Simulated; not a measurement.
With the unnamed program at the PBE level (PAW), La2O3 in the La2O3 or Ni2Al3 type structure (P-3m1) relaxes to a = 3.941 Å, c = 6.188 Å. O on 2d has 4 nearest neighbours from 2.37 Å (tetrahedral); O on 1a has 6 nearest neighbours from 2.74 Å (octahedral). Against the elements it lies at -3.38 eV/atom, with no fitted shifts.

It is gapped at this level: 3.83 eV (indirect). The valence maximum lies on the H–A line, 26 % of the way from H and the conduction minimum at M (3 equivalent valleys).

Measured, for comparison: gap (eV) 5.50 [optical gap; temperature not stated; phase assumed; as given in arXiv:1208.0503] against 3.83 (no spin–orbit coupling); a (Å) 3.934 [room temperature; 300 K; as given in Juan A. Santana, Jaron T. Krogel, Paul R. C. Kent et al., The Journal of Chemical Physics (2016), arXiv:1608.06321] against 3.941; c (Å) 6.130 [temperature not stated; as given in arXiv:1107.4261] against 6.188. The calculation is for a static lattice.

The cell was relaxed with PBE under the symmetry of its start. The references are the lowest solids computed at this level, not always the standard phases (solids in place of the gases). Scalar-relativistic: spin–orbit coupling is off unless named, which matters more the heavier the elements.

Potentials: the earlier of the program's two PAW sets.
